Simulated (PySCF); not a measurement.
# N2H (dinitrogen monohydride): UB3LYP/pcseg-0

What is the vertical doublet–quartet gap of N2H (dinitrogen monohydride) at UB3LYP/pcseg-0? Input form: a Python script.

The results are computed with PySCF 2.14.0.

**1. The molecule**

The species is N2H (3 atoms), meant as a doublet with charge 0. As SMILES, `[N]=N`. Geometry: relaxed at PBE0-D4/def2-TZVP.

Bond lengths: N1–N2 1.165 Å, N2–H3 1.057 Å. Angles: N1–N2–H3 117.5°.

**2. The energy at UB3LYP/pcseg-0**

Input file input.py:

```python
from pyscf import gto, dft

mol = gto.Mole()
mol.atom = [
    ('N', (0.710530, -0.606720, 0.326180)),
    ('N', (-0.268660, -0.217710, -0.170100)),
    ('H', (-0.441870, 0.824430, -0.156080)),
]
mol.charge = 0
mol.verbose = 4
mol.basis = 'pcseg-0'
mol.max_memory = 1860
mol.spin = 1
mol.build()

mf = dft.UKS(mol, xc='b3lyp')
mf.conv_tol = 1e-10
mf.grids.level = 4
mf.kernel()
if not mf.converged:
    mf = mf.newton().run(mf.mo_coeff, mf.mo_occ)

e_final = mf.e_tot
print(f'total energy: {e_final:.8f} hartree')
```

On the command line:

```bash
OMP_NUM_THREADS=1 python input.py
```

Standard output:

```text
PySCF version 2.14.0

[INPUT] num. atoms = 3
[INPUT] num. electrons = 15
[INPUT] charge = 0
[INPUT] spin (= nelec alpha-beta = 2S) = 1
[INPUT] symmetry False subgroup None
[INPUT] Mole.unit = angstrom
[INPUT] Symbol           X                Y                Z      unit          X                Y                Z       unit  Magmom
[INPUT]  1 N      0.710530000000  -0.606720000000   0.326180000000 AA    1.342707103287  -1.146534634296   0.616390867311 Bohr   0.0
[INPUT]  2 N     -0.268660000000  -0.217710000000  -0.170100000000 AA   -0.507693820626  -0.411412274579  -0.321442413789 Bohr   0.0
[INPUT]  3 H     -0.441870000000   0.824430000000  -0.156080000000 AA   -0.835013282662   1.557946908875  -0.294948453522 Bohr   0.0

nuclear repulsion = 27.7196870231311
number of shells = 5
number of NR pGTOs = 33
number of NR cGTOs = 20
basis = pcseg-0
ecp = {}

******** <class 'pyscf.dft.uks.UKS'> ********
method = UKS
initial guess = minao
damping factor = 0
level_shift factor = 0
DIIS = <class 'pyscf.scf.diis.CDIIS'>
diis_start_cycle = 1
diis_space = 8
diis_damp = 0
SCF conv_tol = 1e-10
SCF conv_tol_grad = None
SCF max_cycles = 50
direct_scf = True
direct_scf_tol = 1e-13
number electrons alpha = 8  beta = 7
XC library pyscf.dft.libxc version 7.0.0
    S. Lehtola, C. Steigemann, M. J.T. Oliveira, and M. A.L. Marques.,  SoftwareX 7, 1–5 (2018)
XC functionals = b3lyp
    P. J. Stephens, F. J. Devlin, C. F. Chabalowski, and M. J. Frisch.,  J. Phys. Chem. 98, 11623 (1994)
radial grids:
    Treutler-Ahlrichs [JCP 102, 346 (1995); DOI:10.1063/1.469408] (M4) radial grids

becke partition: Becke, JCP 88, 2547 (1988); DOI:10.1063/1.454033
pruning grids: <function nwchem_prune>
grids dens level: 4
symmetrized grids: False
atomic radii adjust function: <function treutler_atomic_radii_adjust>
small_rho_cutoff = 0
Set gradient conv threshold to 1e-05
tot grids = 71464
init E= -109.905473423622
[... the frontier-level lines of each cycle are left out ...]


cycle= 1 E= -109.705203380404  delta_E=  0.2  |g|= 0.129  |ddm|= 1.46
cycle= 2 E= -109.700886372633  delta_E= 0.00432  |g|= 0.19  |ddm|= 0.425
cycle= 3 E= -109.714107156183  delta_E= -0.0132  |g|= 0.064  |ddm|= 0.184
cycle= 4 E= -109.715741065552  delta_E= -0.00163  |g|= 0.00833  |ddm|= 0.047
cycle= 5 E= -109.71578107887  delta_E= -4e-05  |g|= 0.00271  |ddm|= 0.0159
cycle= 6 E= -109.715790063321  delta_E= -8.98e-06  |g|= 0.000895  |ddm|= 0.00492
cycle= 7 E= -109.715792260418  delta_E= -2.2e-06  |g|= 0.000308  |ddm|= 0.00259
cycle= 8 E= -109.715792668559  delta_E= -4.08e-07  |g|= 4.32e-05  |ddm|= 0.00144
cycle= 9 E= -109.715792676214  delta_E= -7.66e-09  |g|= 7.43e-06  |ddm|= 0.000191
cycle= 10 E= -109.715792676369  delta_E= -1.55e-10  |g|= 7.17e-07  |ddm|= 3.23e-05
cycle= 11 E= -109.71579267637  delta_E= -1.02e-12  |g|= 2.1e-07  |ddm|= 2.53e-06
Extra cycle  E= -109.71579267637  delta_E= -5.68e-14  |g|= 4.84e-07  |ddm|= 5.72e-07
converged SCF energy = -109.71579267637  <S^2> = 0.75314096  2S+1 = 2.0031385
total energy: -109.71579268 hartree
```

Wall time 1.9 s (1 thread of Intel Xeon 6975P-C (Granite Rapids), shared host); peak memory 0.18 GiB.

**3. The quartet, same level**

Input file run.py:

```python
from pyscf import gto, dft

mol = gto.Mole()
mol.atom = '''
N      0.710530    -0.606720     0.326180
N     -0.268660    -0.217710    -0.170100
H     -0.441870     0.824430    -0.156080
'''
mol.verbose = 3
mol.charge = 0
mol.spin = 3
mol.max_memory = 1860
mol.basis = 'pcseg-0'
mol.build()

calc0 = dft.UKS(mol)
calc0.xc = 'b3lyp'
calc0.conv_tol = 1e-10
calc0.grids.level = 4
calc0.kernel()
if not calc0.converged:
    calc0 = calc0.newton().run(calc0.mo_coeff, calc0.mo_occ)

energy = calc0.e_tot
print(f'total energy: {energy:.8f} hartree')
```

On the command line:

```bash
OMP_NUM_THREADS=1 python run.py
```

Standard output:

```text
WARN: HOMO -0.062644295990387 >= LUMO -0.388555030421922

WARN: HOMO -0.175868316812233 >= LUMO -0.285566002828637

WARN: HOMO -0.158902646152389 >= LUMO -0.269946187789802

WARN: HOMO -0.153669532090283 >= LUMO -0.261520014953141

WARN: HOMO -0.158048175588066 >= LUMO -0.264888698058429

WARN: HOMO -0.157186392545767 >= LUMO -0.263531548084654

WARN: HOMO -0.157194719943564 >= LUMO -0.263522141141767

WARN: HOMO -0.157191964629241 >= LUMO -0.263514285288225

WARN: HOMO -0.157191278260376 >= LUMO -0.263511931568748

WARN: HOMO -0.157191279379123 >= LUMO -0.263511342282735

WARN: HOMO -0.157191393284932 >= LUMO -0.263511519374547

converged SCF energy = -109.494508400538  <S^2> = 3.7536141  2S+1 = 4.0018067
total energy: -109.49450840 hartree
```

Run time: 1.7 s. Hardware: 1 thread of Intel Xeon 6975P-C (Granite Rapids), shared host; peak memory 0.18 GiB.

**4. Summary of results**

Level: UB3LYP/pcseg-0.

| quantity | value |
| --- | --- |
| doublet: total energy | -109.71579 Eh |
| doublet: dipole moment | 2.16 D |
| doublet: HOMO energy (highest over α and β) | -5.83 eV |
| doublet: LUMO energy (lowest over α and β) | -1.83 eV |
| doublet: ⟨S²⟩ | 0.753 |
| quartet: total energy | -109.49451 Eh |
| quartet: dipole moment | 1.32 D |
| quartet: HOMO energy (highest over α and β) | -4.28 eV |
| quartet: ⟨S²⟩ | 3.754 |
| vertical energy of the quartet above the doublet | 6.021 eV |

What this shows: At this shape the quartet lies 6.02 eV (581 kJ/mol) above the doublet. Mulliken charges (quartet) run from -0.27 on N2 to +0.32 on H3; they depend strongly on the basis.
